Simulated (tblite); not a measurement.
# C4H9Cl (2-chloro-2-methylpropane) at GFN2-xTB

Aim: the energy change on altering one bond length of C4H9Cl (2-chloro-2-methylpropane) at GFN2-xTB, from 2 runs. 

Program for the calculation: tblite 0.8.0.

11 further runs of the same task are left out: 11 set aside as unsound or not needed.

**Experimental background.**

From NIST CCCBDB, for the gas: dipole moment 2.13 D.

The runs below are set against these values where they give the same quantity.

### Step 1. Starting point

C4H9Cl has 14 atoms, charge 0, and is taken as a singlet. SMILES: `CC(C)(C)Cl`. Geometry: relaxed at PBE0-D4/def2-TZVP.

Bond lengths: C1–C2 1.516 Å, C2–C3 1.516 Å, C2–C4 1.516 Å, C2–Cl5 1.821 Å, C1–H6 1.091 Å, C1–H7 1.091 Å, C1–H8 1.094 Å, C3–H9 1.091 Å, C3–H10 1.091 Å, C3–H11 1.094 Å, C4–H12 1.094 Å, C4–H13 1.091 Å, C4–H14 1.091 Å. Some angles: C1–C2–C3 111.5°, C1–C2–C4 111.5°, C1–C2–Cl5 107.3°, C3–C2–C4 111.5°, C3–C2–Cl5 107.3°, C4–C2–Cl5 107.3°, C2–C1–H6 111.0°, C2–C1–H7 111.0°, C2–C1–H8 109.4°, C2–C3–H9 111.0°.

### Step 2. Energy and forces at GFN2-xTB

Input file start.xyz:

```xyz
14

C     -1.325910     0.550750     0.216490
C      0.118880     0.274420    -0.149880
C      0.968360     0.029210     1.081490
C      0.233390    -0.866490    -1.141460
Cl     0.766190     1.768450    -0.965930
H     -1.400450     1.399320     0.897950
H     -1.919640     0.767030    -0.672740
H     -1.750110    -0.328540     0.710670
H      0.912000     0.874080     1.769260
H      2.013220    -0.127740     0.810070
H      0.607350    -0.864120     1.600060
H     -0.146780    -1.785000    -0.684180
H      1.272490    -1.029390    -1.430860
H     -0.348990    -0.661980    -2.040930
```

Input file script.py:

```python
import json
import numpy as np
from tblite.interface import Calculator
from tblite.interface import symbols_to_numbers

symbols = list(map(str, np.loadtxt("start.xyz", skiprows=2, usecols=0, dtype=str, ndmin=1)))
numbers = np.array(symbols_to_numbers(symbols))
positions = np.loadtxt("start.xyz", skiprows=2, usecols=(1, 2, 3), ndmin=2) / 0.5291772

calculator = Calculator("GFN2-xTB", numbers, positions, charge=0, uhf=0)
calculator.set("accuracy", 0.1)
calculator.add("spin-polarization", 1.0)
res = calculator.singlepoint()

print(f"E(total): {res.get('energy'):.8f} Eh")
eps = np.atleast_2d(res.get("orbital-energies")) * 27.211386
occ = np.atleast_2d(res.get("orbital-occupations"))
filled = occ.sum(axis=0) if eps.shape[0] == 1 else occ[0]
homo = np.nonzero(filled > 0.5)[0].max()
print("  MO   occupation   energy/eV")
for i in range(max(0, homo - 4), min(eps.shape[1], homo + 5)):
    print(f"{i + 1:4d} {filled[i]:10.4f} {eps[0, i]:12.4f}")
mu = res.get("dipole") * 2.541746
print(f"dipole: {np.linalg.norm(mu):.4f} D, components " + " ".join(f"{c:.4f}" for c in mu))
q = res.get("charges")
g = res.get("gradient")
print("atom     charge      dE/dx        dE/dy        dE/dz   (Eh/bohr)")
for i, s in enumerate(symbols):
    print(f"{s:<2}{i + 1:<3} {q[i]:9.4f} {g[i, 0]:12.7f} {g[i, 1]:12.7f} {g[i, 2]:12.7f}")
print(f"gradient norm {np.linalg.norm(g):.6f} Eh/bohr")
out = {k: np.asarray(res.get(k)).tolist() for k in ("energy", "gradient", "charges", "dipole", "orbital-energies", "orbital-occupations")}
out.update(symbols=symbols, positions=(positions * 0.529177210903).tolist())
json.dump(out, open("results.json", "w"))
```

Started as:

```console
python script.py
```

The program printed:

```text
------------------------------------------------------------
  cycle        total energy    energy error   density error
------------------------------------------------------------
      1     -17.69649146383  -1.7893493E+01   7.1496758E-02
      2     -17.71421408094  -1.7722617E-02   4.4219331E-02
      3     -17.71574360117  -1.5295202E-03   1.8599066E-02
      4     -17.71784654486  -2.1029437E-03   4.6230163E-03
      5     -17.71793455176  -8.8006901E-05   9.2429434E-04
      6     -17.71793536368  -8.1191352E-07   4.1406199E-04
      7     -17.71793596953  -6.0585563E-07   1.7433423E-04
      8     -17.71793637111  -4.0157759E-07   7.9466285E-05
      9     -17.71793642506  -5.3956107E-08   3.1478532E-05
     10     -17.71793643738  -1.2312185E-08   4.1533588E-06
     11     -17.71793643753  -1.5373303E-10   1.5278773E-06
------------------------------------------------------------

 total:                                   0.007 sec
E(total): -17.71793644 Eh
  MO   occupation   energy/eV
  12     1.0000     -12.3755
  13     1.0000     -12.3754
  14     1.0000     -12.1732
  15     1.0000     -10.9547
  16     1.0000     -10.9547
  17     0.0000      -4.2788
  18     0.0000       0.8074
  19     0.0000       0.8074
  20     0.0000       1.0748
dipole: 2.4609 D, components -0.8746 -2.0187 1.1026
atom     charge      dE/dx        dE/dy        dE/dz   (Eh/bohr)
C 1     -0.1141    0.0053398    0.0005149   -0.0019687
C 2      0.1191   -0.0016876   -0.0038903    0.0021261
C 3     -0.1141   -0.0021722    0.0022172   -0.0047952
C 4     -0.1141    0.0002386    0.0051468    0.0024727
Cl5     -0.2429    0.0007412    0.0017040   -0.0009325
H 6      0.0540   -0.0003605    0.0015973    0.0015687
H 7      0.0540   -0.0014468    0.0002732   -0.0017259
H 8      0.0472   -0.0010598   -0.0027419    0.0014539
H 9      0.0540   -0.0001354    0.0015466    0.0016503
H 10     0.0540    0.0021745   -0.0005524   -0.0003587
H 11     0.0472   -0.0012468   -0.0026914    0.0013804
H 12     0.0472   -0.0011809   -0.0026230    0.0015659
H 13     0.0540    0.0020987   -0.0006328   -0.0005783
H 14     0.0540   -0.0013026    0.0001318   -0.0018587
gradient norm 0.013706 Eh/bohr
```

Wall time 0.18 s (1 thread of Arm Neoverse V1, shared host).

### Step 3. The distorted shape at the same level

Input file run.py:

```python
import json
import numpy as np
from ase import Atoms
from ase.units import Bohr
from tblite.ase import TBLite
from ase.units import Debye

mol = Atoms(["C", "C", "C", "C", "Cl", "H", "H", "H", "H", "H", "H", "H", "H", "H"], positions=Bohr * np.array([
    [-2.872599, 0.193725, 0.871767],
    [-0.142342, -0.328463, 0.179428],
    [1.462943, -0.791842, 2.506380],
    [0.074051, -2.484470, -1.694387],
    [1.447889, 3.341886, -1.825343],
    [-3.013459, 1.797290, 2.159539],
    [-3.994586, 0.602435, -0.808635],
    [-3.674221, -1.467892, 1.805631],
    [1.356438, 0.804730, 3.806077],
    [3.437442, -1.088435, 1.993470],
    [0.780733, -2.479992, 3.486335],
    [-0.644366, -4.220203, -0.830253],
    [2.037665, -2.792307, -2.241274],
    [-1.026488, -2.098002, -3.394139],
]))
start = mol.get_positions()

mol.calc = TBLite(method="GFN2-xTB", accuracy=0.1, spin_polarization=1.0, verbosity=0)
print(f"Energy: {mol.get_potential_energy():.6f} eV")
print(f"Dipole: {np.linalg.norm(mol.get_dipole_moment()) / Debye:.4f} D")
print("Charges:", np.round(mol.get_charges(), 4))
print("Forces (eV/angstrom):")
for a, F in zip(mol, mol.get_forces()):
    print(f"{a.symbol:<2} {F[0]:11.6f} {F[1]:11.6f} {F[2]:11.6f}")
json.dump(dict(energy=mol.get_potential_energy(), forces=mol.get_forces().tolist(), dipole=mol.get_dipole_moment().tolist(), charges=mol.get_charges().tolist(),
               symbols=mol.get_chemical_symbols(), start=start.tolist(), final=mol.positions.tolist()), open("results.json", "w"))
```

Started as:

```console
python run.py
```

The program printed:

```text
Energy: -480.827514 eV
Dipole: 3.9998 D
Charges: [-0.1177  0.1101 -0.1177 -0.1177 -0.3672  0.067   0.067   0.0694  0.067
  0.067   0.0694  0.0694  0.067   0.067 ]
Forces (eV/angstrom):
C     0.366853    0.628147   -0.374499
C     0.152486    0.351734   -0.192183
C     0.228517    0.659695   -0.427127
C     0.272168    0.714177   -0.292572
Cl   -1.130199   -2.608474    1.424798
H     0.005203   -0.105766   -0.086215
H     0.071200   -0.025353    0.113840
H     0.163824    0.113735   -0.100033
H     0.010460   -0.106988   -0.084046
H    -0.129803    0.020498    0.037964
H    -0.004236    0.151653   -0.163098
H     0.049545    0.217383   -0.000490
H    -0.131279    0.018011    0.032957
H     0.075262   -0.028451    0.110704
```

Run time: 0.2 s. Hardware: 1 thread of Arm Neoverse V1, shared host.

### Step 4. What came out

Level: GFN2-xTB.

| quantity | value |
| --- | --- |
| first shape: total energy | -17.71794 Eh |
| first shape: dipole moment | 2.46 D |
| first shape: HOMO energy | -10.95 eV |
| first shape: LUMO energy | -4.28 eV |
| first shape: HOMO–LUMO gap | 6.68 eV |
| first shape: largest force on an atom | 0.294 eV/Å |
| distorted shape: total energy | -17.67009 Eh |
| distorted shape: dipole moment | 4.00 D |
| distorted shape: largest force on an atom | 3.180 eV/Å |
| energy change with the C2–Cl5 bond stretched from 1.821 to 2.368 Å | 1.302 eV |

In words: With the C2–Cl5 bond stretched from 1.821 to 2.368 Å the energy rises by 1.30 eV (30 kcal/mol). The first shape isn't relaxed at this level, so the change isn't measured from a minimum. The largest force (first shape) is 0.29 eV/Å: the shape isn't a stationary point for this species at this level. Experiment gives 2.13 D for the dipole moment (NIST CCCBDB), so the computed value is 0.33 D (16 %) too high. Mulliken charges (distorted shape) run from -0.37 on Cl5 to +0.11 on C2.
